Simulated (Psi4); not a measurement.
# B3LYP/6-31G(d) (spherical functions) run of PN (phosphorus nitride)

What is the vertical singlet–triplet gap of PN (phosphorus nitride) at B3LYP/6-31G* (spherical functions)? 

Program for the calculation: Psi4 1.11.

8 further runs of the same task are left out: 8 that didn't finish.

**What was measured.**

From NIST CCCBDB, for the gas: dipole moment 2.75 D.

The results are compared with them further down.

## 1. The molecule

PN has 2 atoms, charge 0, and is taken as a singlet. As SMILES, `N#P`. The bond length is the measured one.

Bond lengths: N1–P2 1.491 Å.

## 2. The energy at B3LYP/6-31G(d) (spherical functions)

File np.py:

```python
import psi4

psi4.set_memory('1600 MB')
psi4.set_num_threads(1)
psi4.core.set_output_file('psi4.out', False)

molecule = psi4.geometry("""
N      0.000000     0.000000     0.000000
P      0.000000     0.000000     1.490866
units angstrom
symmetry c1
""")

psi4.set_options({
    'puream': True,
    'e_convergence': 1e-09,
    'd_convergence': 1e-08,
    'scf_type': 'pk',
    'dft_radial_points': 99,
    'dft_spherical_points': 590,
})

E, wfn = psi4.energy('b3lyp/6-31G*', return_wfn=True)
psi4.oeprop(wfn, 'QUADRUPOLE', 'MULLIKEN_CHARGES', 'WIBERG_LOWDIN_INDICES')
print(f'total energy {E:.8f} hartree = {E * 27.211386:.5f} eV')
for k, v in sorted(psi4.core.scalar_variables().items()):
    print(f'{k:45s} {v:18.10f}')
```

The run is started by

```
$ python np.py
```

psi4.out:

```text
[...]
  Running in c1 symmetry.
[...]
  Nuclear repulsion =   37.269350243650337
[...]
  Multiplicity = 1
[...]
  Nalpha       = 11
  Nbeta        = 11
[...]
    Number of basis functions: 32
[...]
   @RKS iter   1:  -395.69279485069677   -9.86737e-02   2.64151e-02 DIIS/ADIIS
[...]
   @RKS iter  10:  -396.05757644434300   -6.19593e-12   4.22274e-09 DIIS
[...]
    Orbital Energies [Eh]
    ---------------------
    Doubly Occupied:
       1A    -77.110177     2A    -14.370398     3A     -6.598806
       4A     -4.759581     5A     -4.759581     6A     -4.755956
       7A     -0.855070     8A     -0.493371     9A     -0.334337
      10A     -0.334337    11A     -0.325101
[...]
  @RKS Final Energy:  -396.05757644434300
   => Energetics <=
    Nuclear Repulsion Energy =             37.2693502436503366
    One-Electron Energy =                -619.9562246661614608
    Two-Electron Energy =                 210.8777404825689814
    DFT Exchange-Correlation Energy =     -24.2484425044008916
    Empirical Dispersion Energy =           0.0000000000000000
    VV10 Nonlocal Energy =                  0.0000000000000000
    Total Energy =                       -396.0575764443429989
[...]
 Multipole Moments:
 ------------------------------------------------------------------------------------
     Multipole            Electronic (a.u.)      Nuclear  (a.u.)        Total (a.u.)
 ------------------------------------------------------------------------------------
 L = 1.  Multiply by 2.5417464519 to convert [e a0] to [Debye]
 Dipole X            :          0.0000000            0.0000000            0.0000000
 Dipole Y            :         -0.0000000            0.0000000           -0.0000000
 Dipole Z            :          1.3894245           -0.4240837            0.9653407
 Magnitude           :                                                    0.9653407
 L = 2.  Multiply by 1.3450342976 to convert [e a0^2] to [Debye ang]
 Quadrupole XX       :        -12.8204950            0.0000000          -12.8204950
 Quadrupole XY       :         -0.0000000            0.0000000           -0.0000000
[...]
  Mulliken Charges: (a.u.)
   Center  Symbol    Alpha    Beta     Spin     Total
       1     N     3.65778  3.65778  0.00000 -0.31556
       2     P     7.34222  7.34222  0.00000  0.31556
   Total alpha = 11.00000, Total beta = 11.00000, Total charge =  0.00000
  Wiberg Bond Indices using Orthogonal Lowdin Orbitals:
[...]
```

The script printed:

```text
total energy -396.05757644 hartree = -10777.27559 eV
CURRENT ENERGY                                   -396.0575764443
CURRENT REFERENCE ENERGY                         -396.0575764443
DD SOLVATION ENERGY                                 0.0000000000
DFT FUNCTIONAL TOTAL ENERGY                      -396.0575764443
DFT TOTAL ENERGY                                 -396.0575764443
DFT VV10 ENERGY                                     0.0000000000
DFT XC ENERGY                                     -24.2484425044
GRID ELECTRONS ALPHA                               10.9999999955
GRID ELECTRONS BETA                                10.9999999955
GRID ELECTRONS TOTAL                               21.9999999909
NUCLEAR REPULSION ENERGY                           37.2693502437
ONE-ELECTRON ENERGY                              -619.9562246662
PCM POLARIZATION ENERGY                             0.0000000000
PE ENERGY                                           0.0000000000
SCF ITERATION ENERGY                             -396.0575764443
SCF ITERATIONS                                     10.0000000000
SCF TOTAL ENERGY                                 -396.0575764443
TWO-ELECTRON ENERGY                               210.8777404826
XC GRID RADIAL POINTS                              99.0000000000
XC GRID SPHERICAL POINTS                          590.0000000000
XC GRID TOTAL POINTS                           109886.0000000000
```

Run time: 2.2 s. Hardware: 1 thread of Intel Xeon 6975P-C (Granite Rapids), shared host; peak memory 0.3 GiB.

## 3. The triplet: energy and forces at UB3LYP/6-31G(d) (spherical functions)

File calc.dat:

```
memory 1600 mb

molecule {
  0 3
  N      0.000000     0.000000     0.000000
  P      0.000000     0.000000     1.490866
  symmetry c1
}

set {
  basis                6-31G*
  reference            uks
  puream               true
  e_convergence        1e-09
  d_convergence        1e-08
  scf_type             pk
  dft_radial_points    99
  dft_spherical_points 590
  maxiter              100
}

energy_value, wavefunction = gradient("b3lyp", return_wfn=True)
```

The run is started by

```
$ psi4 -n 1 calc.dat calc.out
```

calc.out:

```text
[...]
  Running in c1 symmetry.
[...]
  Nuclear repulsion =   37.269350243650337
[...]
  Multiplicity = 3
[...]
  Nalpha       = 12
  Nbeta        = 10
[...]
    Number of basis functions: 32
[...]
   @UKS iter   1:  -395.60211693239546   -7.99578e-03   2.37374e-02 DIIS/ADIIS
[...]
   @UKS iter  14:  -395.90881267573945   -1.70530e-13   1.07722e-09 DIIS
[...]
   @S^2 Observed:                2.014077314E+00
[...]
    Orbital Energies [Eh]
    ---------------------
    Alpha Occupied:
       1A    -77.126359     2A    -14.401001     3A     -6.609034
       4A     -4.773866     5A     -4.769688     6A     -4.766524
       7A     -0.895867     8A     -0.540067     9A     -0.396174
      10A     -0.374248    11A     -0.360316    12A     -0.171114
    Alpha Virtual:
      13A     -0.101382    14A      0.053408    15A      0.224242
      16A      0.287939    17A      0.289235    18A      0.411827
      19A      0.593498    20A      0.634425    21A      0.636662
      22A      0.644549    23A      0.651980    24A      0.753001
      25A      0.754629    26A      1.076533    27A      1.171527
[...]
  @UKS Final Energy:  -395.90881267573945
   => Energetics <=
    Nuclear Repulsion Energy =             37.2693502436503366
    One-Electron Energy =                -619.5269914338438184
    Two-Electron Energy =                 210.6059348237145343
    DFT Exchange-Correlation Energy =     -24.2571063092605499
    Empirical Dispersion Energy =           0.0000000000000000
    VV10 Nonlocal Energy =                  0.0000000000000000
    Total Energy =                       -395.9088126757395116
[...]
 Multipole Moments:
 ------------------------------------------------------------------------------------
     Multipole            Electronic (a.u.)      Nuclear  (a.u.)        Total (a.u.)
 ------------------------------------------------------------------------------------
 L = 1.  Multiply by 2.5417464519 to convert [e a0] to [Debye]
 Dipole X            :         -0.0000000            0.0000000           -0.0000000
 Dipole Y            :          0.0000000            0.0000000            0.0000000
 Dipole Z            :          0.8953350           -0.4240837            0.4712512
 Magnitude           :                                                    0.4712512
[...]
  -Total Gradient:
     Atom            X                  Y                   Z
    ------   -----------------  -----------------  -----------------
       1        0.000000000000    -0.000000000000     0.076715054231
       2        0.000000000000    -0.000000000000    -0.076713776387
[...]
```

Wall time 4.5 s (1 thread of Intel Xeon 6975P-C (Granite Rapids), shared host); peak memory 0.31 GiB.

## 4. Results

At B3LYP/6-31G* (spherical functions):

| quantity | value |
| --- | --- |
| singlet: total energy | -396.05758 Eh |
| singlet: dipole moment | 2.45 D |
| singlet: HOMO energy | -8.85 eV |
| singlet: LUMO energy | -2.25 eV |
| singlet: HOMO–LUMO gap | 6.59 eV |
| triplet: total energy | -395.90881 Eh |
| triplet: dipole moment | 1.20 D |
| triplet: HOMO energy (highest over α and β) | -4.66 eV |
| triplet: ⟨S²⟩ | 2.014 |
| triplet: largest force on an atom | 3.945 eV/Å |
| vertical energy of the triplet above the singlet | 4.048 eV |

In words: At this shape the triplet lies 4.05 eV (93 kcal/mol) above the singlet. At B3LYP/6-31G*: The measured dipole moment is 2.75 D (NIST CCCBDB); the computed value is 0.30 D (11 %) too low.
